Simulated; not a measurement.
# The boron atom (doublet): density functionals in def2-QZVPP, part 2 of 2

Gaussian basis; def2-QZVPP, all electrons in the functionals, frozen cores in the correlation of double hybrids and RPA.

## (10) r2SCANh (unrestricted)

Contents of in.yaml:

```yaml
crystal:
  periodic: [false, false, false]
  atoms:
    - {symbol: B, position_ang: [0.000000, 0.000000, 0.000000]}
basis:
  gaussian: {orbitals: "def2-QZVPP.json"}
magnetization: {spin_polarized: true, initial_magnetization: 1}
hamiltonian: {xc: {name: r2SCANh}}
```

Launch:

```sh
dft run in.yaml --threads 1 --pin off --events-out ev --progress --plain --max-ram 2611MiB
```

Standard output, shortened:

```text
Functional definition: r2SCANh
  name "r2SCANh"
  cite "Bursch, Neugebauer, Ehlert & Grimme, J. Chem. Phys. 156, 134105 (2022) doi:10.1063/5.0086040"
  cite "Furness, Kaplan, Ning, Perdew & Sun, J. Phys. Chem. Lett. 11, 8208 (2020) doi:10.1021/acs.jpclett.0c02405"
  cite "Furness, Kaplan, Ning, Perdew & Sun, J. Phys. Chem. Lett. 11, 9248 (2020) doi:10.1021/acs.jpclett.0c03077"
  parent r2scan
[...]
193 factors; their error is unknown
[...]
mean field -670.45820582 eV, -24.6388846109 hartree, gradient 4.4e-5 eV, S^2 0.757894; 1 other end points of the search recorded, 0 dependent functions left out
reference -670.45821926 eV, -24.6388851051 hartree; 3, 2 occupied and 54, 55 virtual orbitals, 193 factors
Total energy: -670.45821926 eV, -24.6388851051 hartree
```

It took 0.82 s on 1 thread of Intel Xeon, shared host.

From the report: ⟨S²⟩ of the determinant 0.758 (pure doublet: 0.75).

## (11) r2SCAN0 (unrestricted)

in.yaml: that of step 10 with these lines changed.

```diff
@@ -7,2 +7,2 @@
 magnetization: {spin_polarized: true, initial_magnetization: 1}
-hamiltonian: {xc: {name: r2SCANh}}
+hamiltonian: {xc: {name: r2SCAN0}}
```

The command is unchanged.

Standard output, shortened:

```text
Functional definition: r2SCAN0
  name "r2SCAN0"
  cite "Bursch, Neugebauer, Ehlert & Grimme, J. Chem. Phys. 156, 134105 (2022) doi:10.1063/5.0086040"
  cite "Furness, Kaplan, Ning, Perdew & Sun, J. Phys. Chem. Lett. 11, 8208 (2020) doi:10.1021/acs.jpclett.0c02405"
  cite "Furness, Kaplan, Ning, Perdew & Sun, J. Phys. Chem. Lett. 11, 9248 (2020) doi:10.1021/acs.jpclett.0c03077"
  parent r2scan
[...]
193 factors; their error is unknown
[...]
mean field -670.49088698 eV, -24.6400856216 hartree, gradient 3.0e-5 eV, S^2 0.758016; 2 other end points of the search recorded, 0 dependent functions left out
reference -670.49089845 eV, -24.6400860429 hartree; 3, 2 occupied and 54, 55 virtual orbitals, 193 factors
Total energy: -670.49089845 eV, -24.6400860429 hartree
```

It took 0.91 s on 1 thread of Intel Xeon, shared host.

From the report: ⟨S²⟩ of the determinant 0.758 (pure doublet: 0.75).

## (12) BHLYP (unrestricted)

in.yaml: that of step 11 with these lines changed.

```diff
@@ -7,2 +7,2 @@
 magnetization: {spin_polarized: true, initial_magnetization: 1}
-hamiltonian: {xc: {name: r2SCAN0}}
+hamiltonian: {xc: {name: BHLYP}}
```

The command is unchanged.

Standard output:

```text
Functional definition: BHLYP
  name "BHLYP"
  cite "Becke, J. Chem. Phys. 98, 1372 (1993) doi:10.1063/1.464304"
  cite "Becke, Phys. Rev. A 38, 3098 (1988) doi:10.1103/PhysRevA.38.3098"
  cite "Lee, Yang & Parr, Phys. Rev. B 37, 785 (1988) doi:10.1103/PhysRevB.37.785"
  parameter a = 0.5
  exchange = (1 - a)*b88_x + a*exact_x
  correlation = lyp_c
218 factors; their error is unknown
mean field evaluation 1: about -670.7695 eV, gradient 3.2e0 eV
mean field evaluation 2: about -670.8812 eV, gradient 8.8e-1 eV
mean field evaluation 4: about -670.8935 eV, gradient 2.4e-2 eV
mean field evaluation 8: about -670.8932 eV, gradient 5.6e-4 eV
mean field -670.89315273 eV, -24.6548686152 hartree, gradient 4.0e-5 eV, S^2 0.754920; 0 other end points of the search recorded, 0 dependent functions left out
reference -670.89326076 eV, -24.6548725850 hartree; 3, 2 occupied and 54, 55 virtual orbitals, 218 factors
Total energy: -670.89326076 eV, -24.6548725850 hartree
```

Run time: 0.4 s. Hardware: 1 thread of Intel Xeon, shared host.

From the report: ⟨S²⟩ of the determinant 0.755 (pure doublet: 0.75).

## (13) CAM-B3LYP (unrestricted)

in.yaml: that of step 12 with these lines changed.

```diff
@@ -7,2 +7,2 @@
 magnetization: {spin_polarized: true, initial_magnetization: 1}
-hamiltonian: {xc: {name: BHLYP}}
+hamiltonian: {xc: {name: CAM-B3LYP}}
```

Same command.

Standard output, shortened:

```text
Functional definition: CAM-B3LYP
  name "CAM-B3LYP"
  cite "Yanai, Tew & Handy, Chem. Phys. Lett. 393, 51 (2004) doi:10.1016/j.cplett.2004.06.011"
  cite "Iikura, Tsuneda, Yanai & Hirao, J. Chem. Phys. 115, 3540 (2001) doi:10.1063/1.1383587"
  cite "Becke, Phys. Rev. A 38, 3098 (1988) doi:10.1103/PhysRevA.38.3098"
  cite "Lee, Yang & Parr, Phys. Rev. B 37, 785 (1988) doi:10.1103/PhysRevB.37.785"
  cite "Vosko, Wilk & Nusair, Can. J. Phys. 58, 1200 (1980) doi:10.1139/p80-159"
[...]
  # Exact exchange under (alpha + beta erf(omega r))/r, Becke's under what is left of 1/r.
[...]
193 factors; their error is unknown
63 factors; integrals over basis functions are off by at most 1.2e-4 eV
[...]
mean field -670.55123447 eV, -24.6423033508 hartree, gradient 9.2e-6 eV, S^2 0.753702; 0 other end points of the search recorded, 0 dependent functions left out
reference -670.55131209 eV, -24.6423062032 hartree; 3, 2 occupied and 54, 55 virtual orbitals, 193 factors
Total energy: -670.55131209 eV, -24.6423062032 hartree
```

It took 0.49 s on 1 thread of Intel Xeon, shared host.

From the report: ⟨S²⟩ of the determinant 0.754 (pure doublet: 0.75).

## (14) wB97X-V (unrestricted)

in.yaml: that of step 13 with these lines changed.

```diff
@@ -7,2 +7,2 @@
 magnetization: {spin_polarized: true, initial_magnetization: 1}
-hamiltonian: {xc: {name: CAM-B3LYP}}
+hamiltonian: {xc: {name: wB97X-V}}
```

Same command.

Standard output, shortened:

```text
Functional definition: wB97X-V
  name "wB97X-V"
  cite "Mardirossian & Head-Gordon, Phys. Chem. Chem. Phys. 16, 9904 (2014) doi:10.1039/C3CP54374A"
  cite "Becke, J. Chem. Phys. 107, 8554 (1997) doi:10.1063/1.475007"
  cite "Vydrov & Van Voorhis, J. Chem. Phys. 133, 244103 (2010) doi:10.1063/1.3521275"
[...]
      + integral(e_c_pw_opposite_spin*poly(b97_u_opposite, cos0, cos1)) + vv10(b, c)
193 factors; their error is unknown
62 factors; integrals over basis functions are off by at most 6.9e-5 eV
[...]
mean field -670.89965064 eV, -24.6551074089 hartree, gradient 1.4e-5 eV, S^2 0.753123; 0 other end points of the search recorded, 0 dependent functions left out
reference -670.89965162 eV, -24.6551074451 hartree; 3, 2 occupied and 54, 55 virtual orbitals, 193 factors
Total energy: -670.89965162 eV, -24.6551074451 hartree
```

Run time: 0.83 s. Hardware: 1 thread of Intel Xeon, shared host.

From the report: ⟨S²⟩ of the determinant 0.753 (pure doublet: 0.75).

## (15) wB97M-V (unrestricted)

in.yaml: that of step 14 with these lines changed.

```diff
@@ -7,2 +7,3 @@
 magnetization: {spin_polarized: true, initial_magnetization: 1}
-hamiltonian: {xc: {name: wB97X-V}}
+hamiltonian: {xc: {name: wB97M-V}}
+output: {orbitals: {seedname: orbitals}}
```

Same command.

Standard output, shortened:

```text
Functional definition: wB97M-V
  name "wB97M-V"
  cite "Mardirossian & Head-Gordon, J. Chem. Phys. 144, 214110 (2016) doi:10.1063/1.4952647"
  cite "Becke, J. Chem. Phys. 107, 8554 (1997) doi:10.1063/1.475007"
  cite "Vydrov & Van Voorhis, J. Chem. Phys. 133, 244103 (2010) doi:10.1063/1.3521275"
  # Of w^i u^j: cxij and so on, Table III.
[...]
  gx(w, u) = 1 - cx + cx01*u + cx10*w
  gss(w, u) = css00 + css04*u^4 + css10*w + css20*w^2 + css43*w^4*u^3
  gos(w, u) = cos00 + cos10*w + (cos20 + cos21*u)*w^2 + (cos60 + cos61*u)*w^6
[...]
      + integral(e_c_pw_mod_opposite_spin*gos(b97_w_opposite, b97_u_opposite)) + vv10(b, c)
193 factors; their error is unknown
62 factors; integrals over basis functions are off by at most 6.9e-5 eV
[...]
mean field -670.79447323 eV, -24.6512422102 hartree, gradient 1.1e-5 eV, S^2 0.750987; 0 other end points of the search recorded, 0 dependent functions left out
reference -670.79450598 eV, -24.6512434139 hartree; 3, 2 occupied and 54, 55 virtual orbitals, 193 factors
Total energy: -670.79450598 eV, -24.6512434139 hartree
```

It took 0.92 s on 1 thread of Intel Xeon, shared host.

From the report: ⟨S²⟩ of the determinant 0.751 (pure doublet: 0.75).

## (16) HSE06 (unrestricted)

in.yaml: that of step 15 with these lines changed.

```diff
@@ -7,3 +7,2 @@
 magnetization: {spin_polarized: true, initial_magnetization: 1}
-hamiltonian: {xc: {name: wB97M-V}}
-output: {orbitals: {seedname: orbitals}}
+hamiltonian: {xc: {name: HSE06}}
```

Same command.

Standard output, shortened:

```text
Functional definition: HSE06
  name "HSE06"
  cite "Heyd, Scuseria & Ernzerhof, J. Chem. Phys. 118, 8207 (2003) doi:10.1063/1.1564060"
  cite "Krukau, Vydrov, Izmaylov & Scuseria, J. Chem. Phys. 125, 224106 (2006) doi:10.1063/1.2404663"
  cite "Heyd & Scuseria, J. Chem. Phys. 120, 7274 (2004) doi:10.1063/1.1668634"
  cite "Ernzerhof & Perdew, J. Chem. Phys. 109, 3313 (1998) doi:10.1063/1.476928"
  cite "Perdew, Burke & Ernzerhof, Phys. Rev. Lett. 77, 3865 (1996) doi:10.1103/PhysRevLett.77.3865"
  parent pbe
[...]
  # The whole range is PBE's own exchange, as in plane waves. The composition of these papers is wPBEh.
[...]
193 factors; their error is unknown
15 factors; integrals over basis functions are off by at most 1.0e-4 eV
[...]
mean field -669.88127749 eV, -24.6176828860 hartree, gradient 2.5e-5 eV, S^2 0.754274; 0 other end points of the search recorded, 0 dependent functions left out
reference -669.88131159 eV, -24.6176841390 hartree; 3, 2 occupied and 54, 55 virtual orbitals, 193 factors
Total energy: -669.88131159 eV, -24.6176841390 hartree
```

Wall time 0.49 s (1 thread of Intel Xeon, shared host).

From the report: ⟨S²⟩ of the determinant 0.754 (pure doublet: 0.75).

## (17) B2PLYP (unrestricted)

in.yaml: that of step 16 with these lines changed.

```diff
@@ -7,2 +7,3 @@
 magnetization: {spin_polarized: true, initial_magnetization: 1}
-hamiltonian: {xc: {name: HSE06}}
+hamiltonian: {xc: {name: B2PLYP}}
+correlation: {electrons: outside_noble_gas}
```

Same command.

Standard output, shortened:

```text
Functional definition: B2PLYP
  name "B2PLYP"
  cite "Grimme, J. Chem. Phys. 124, 034108 (2006) doi:10.1063/1.2148954"
  cite "Becke, Phys. Rev. A 38, 3098 (1988) doi:10.1103/PhysRevA.38.3098"
  cite "Lee, Yang & Parr, Phys. Rev. B 37, 785 (1988) doi:10.1103/PhysRevB.37.785"
[...]
344 factors; integrals over basis functions are off by at most 2.0e-4 eV
[...]
mean field -669.97358592 eV, -24.6210751581 hartree, gradient 1.7e-6 eV, S^2 0.755828; 0 other end points of the search recorded, 0 dependent functions left out
1 core orbitals not correlated: weight in the atoms' cores, before any rotation towards them, 1.000 or more for the frozen orbitals, at most 0.000 for the correlated occupied ones
reference -669.97368724 eV, -24.6210788817 hartree; 2, 1 occupied and 54, 55 virtual orbitals, 344 factors
second order -1.65081569 eV of doubles, -0.00000000 eV of singles
Total energy: -670.41940748 eV, -24.6374587983 hartree
```

Run time: 0.61 s. Hardware: 1 thread of Intel Xeon, shared host.

From the report: ⟨S²⟩ of the determinant 0.756 (pure doublet: 0.75).

## (18) PBE-QIDH (unrestricted)

in.yaml: that of step 17 with these lines changed.

```diff
@@ -7,3 +7,3 @@
 magnetization: {spin_polarized: true, initial_magnetization: 1}
-hamiltonian: {xc: {name: B2PLYP}}
+hamiltonian: {xc: {name: PBE-QIDH}}
 correlation: {electrons: outside_noble_gas}
```

The command is unchanged.

Standard output, shortened:

```text
Functional definition: PBE-QIDH
  name "PBE-QIDH"
  cite "Brémond, Sancho-García, Pérez-Jiménez & Adamo, J. Chem. Phys. 141, 031101 (2014) doi:10.1063/1.4890314"
  cite "Perdew, Burke & Ernzerhof, Phys. Rev. Lett. 77, 3865 (1996) doi:10.1103/PhysRevLett.77.3865"
[...]
344 factors; integrals over basis functions are off by at most 2.0e-4 eV
[...]
mean field -669.31929091 eV, -24.5970302602 hartree, gradient 9.8e-6 eV, S^2 0.757201; 2 other end points of the search recorded, 0 dependent functions left out
1 core orbitals not correlated: weight in the atoms' cores, before any rotation towards them, 1.000 or more for the frozen orbitals, at most 0.000 for the correlated occupied ones
reference -669.31930127 eV, -24.5970306406 hartree; 2, 1 occupied and 54, 55 virtual orbitals, 344 factors
second order -1.49687105 eV of doubles, -0.00000000 eV of singles
Total energy: -669.81825828 eV, -24.6153669727 hartree
```

Run time: 0.71 s. Hardware: 1 thread of Intel Xeon, shared host.

From the report: ⟨S²⟩ of the determinant 0.757 (pure doublet: 0.75).

## (19) Side by side

```
functional  energy (eV)   ⟨S²⟩    time
     SPW92    -662.7251  0.752  0.84 s
       PBE    -669.7265  0.753   2.1 s
      BLYP    -670.8573  0.753   1.8 s
    revPBE    -670.8884  0.754   1.2 s
    r2SCAN    -670.4374  0.758   1.8 s
    B97M-V    -671.2840  0.752   2.4 s
      PBE0    -669.9349  0.754  0.51 s
     B3LYP    -671.1823  0.754  0.43 s
   r2SCANh    -670.4582  0.758  0.82 s
   r2SCAN0    -670.4909  0.758  0.91 s
     BHLYP    -670.8933  0.755   0.4 s
 CAM-B3LYP    -670.5513  0.754  0.49 s
   wB97X-V    -670.8997  0.753  0.83 s
   wB97M-V    -670.7945  0.751  0.92 s
     HSE06    -669.8813  0.754  0.49 s
    B2PLYP    -670.4194  0.756  0.61 s
  PBE-QIDH    -669.8183  0.757  0.71 s
```

Orbital levels of the runs that wrote orbitals: PBE HOMO -4.16, LUMO -3.61 eV; PBE0 HOMO -5.37, LUMO -2.45 eV; wB97M-V HOMO -7.19, LUMO -0.45 eV.

## (20) Results

What follows sums up all 2 parts.

| quantity | value |
| --- | --- |
| spread of total energies | 8.6 eV |
| quickest, slowest | BHLYP 0.4 s, B97M-V 2.4 s |

What this shows: Total energies of different functionals can't be ranked; only differences within one functional count. These atomic energies are the zero for atomisation energies at the same level.
